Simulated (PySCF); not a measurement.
# CH5N (methylamine) at HF/3-21G

Aim: the vertical electron affinity of CH5N (methylamine) at HF/3-21G, from 2 runs. The job is set up through a Python script.

The calculation is run with PySCF 2.14.0.

2 further runs of the same task are left out: 2 set aside as unsound or not needed. Runs told in other sessions of the task aren't counted.

**Measured values to compare with.**

NIST CCCBDB quotes, for the gas: dipole moment 1.31 D.

How close the calculation comes is told below.

## Step 1: Starting point

CH5N has 7 atoms, charge 0, and is taken as a singlet. As SMILES, `CN`. Geometry: relaxed at PBE0-D4/def2-TZVP.

Bond lengths: C1–N2 1.453 Å, C1–H3 1.100 Å, C1–H4 1.092 Å, C1–H5 1.092 Å, N2–H6 1.012 Å, N2–H7 1.012 Å. Angles: C1–N2–H6 110.6°, C1–N2–H7 110.6°, N2–C1–H3 115.4°, N2–C1–H4 109.4°, N2–C1–H5 109.4°, H6–N2–H7 106.7°, H3–C1–H4 107.7°, H3–C1–H5 107.7°, H4–C1–H5 106.9°.

## Step 2: A single-point energy at HF/3-21G

input.py reads:

```python
from pyscf import gto

molecule = gto.M(
    atom=[
    ('C', (-0.473800, -0.138400, -0.281500)),
    ('N', (0.801600, 0.390900, 0.170500)),
    ('H', (-0.984400, -0.806400, 0.427500)),
    ('H', (-0.327200, -0.690700, -1.212500)),
    ('H', (-1.150500, 0.689300, -0.505500)),
    ('H', (1.448000, -0.360600, 0.373500)),
    ('H', (0.686300, 0.915800, 1.027900)),
],
    verbose=3,
    max_memory=1860,
    basis='3-21g',
    spin=0,
)

mf = molecule.RHF()
mf.conv_tol = 1e-10
mf.kernel()
if not mf.converged:
    mf = mf.newton().run(mf.mo_coeff, mf.mo_occ)

e_final = mf.e_tot
print('Final energy', e_final)
```

Started as:

```
OMP_NUM_THREADS=1 python input.py
```

The log of the run:

```text
converged SCF energy = -94.6801421982846
Final energy -94.6801421982846
```

It took 0.78 s on 1 thread of Arm Neoverse V1, shared host; peak memory 0.11 GiB.

## Step 3: The doublet anion at the same level

run.py reads:

```python
from pyscf import gto, scf

system = gto.M(
    atom='''
C       -0.473800      -0.138400      -0.281500
N        0.801600       0.390900       0.170500
H       -0.984400      -0.806400       0.427500
H       -0.327200      -0.690700      -1.212500
H       -1.150500       0.689300      -0.505500
H        1.448000      -0.360600       0.373500
H        0.686300       0.915800       1.027900
''',
    max_memory=1860,
    charge=-1,
    basis='3-21g',
    verbose=3,
    spin=1,
)

mf = scf.UHF(system)
mf.conv_tol = 1e-10
mf.kernel()
if not mf.converged:
    mf = mf.newton().run(mf.mo_coeff, mf.mo_occ)

e_final = mf.e_tot
print('E(%s) = %.9f' % ('HF', e_final))
```

Started as:

```
OMP_NUM_THREADS=1 python run.py
```

The log of the run:

```text
converged SCF energy = -94.423331822864  <S^2> = 0.75691951  2S+1 = 2.0069076
E(HF) = -94.423331823
```

It took 0.74 s on 1 thread of Arm Neoverse V1, shared host; peak memory 0.095 GiB.

## Step 4: What came out

At HF/3-21G:

```
                                         quantity         value
                       singlet CH5N: total energy  -94.68014 Eh
                      singlet CH5N: dipole moment        1.70 D
                        singlet CH5N: HOMO energy     -10.12 eV
                        singlet CH5N: LUMO energy       7.33 eV
                      singlet CH5N: HOMO–LUMO gap      17.45 eV
                      doublet anion: total energy  -94.42333 Eh
doublet anion: HOMO energy (highest over α and β)       6.56 eV
 doublet anion: LUMO energy (lowest over α and β)      13.71 eV
                              doublet anion: ⟨S²⟩         0.757
vertical electron affinity (to the doublet anion)     -6.988 eV
```

What this shows: The anion lies 6.99 eV (674 kJ/mol) above the neutral: the electron isn't bound at this level, and such a value depends on the basis. Without diffuse functions anions come out too high. Hartree–Fock misses the correlation that binds many anions. Mulliken charges (singlet CH5N) run from -0.77 on N2 to +0.29 on H6; they depend strongly on the basis. At HF/3-21G: Experiment gives 1.31 D for the dipole moment (NIST CCCBDB), so the computed value is 0.39 D (29 %) too high. Mulliken charges (doublet anion) run from -0.64 on N2 to +0.07 on H4; they depend strongly on the basis. The HOMO (doublet anion) lies at positive energy, 6.56 eV: the electron is unbound at this level or held by a compact basis; values depend on the basis.
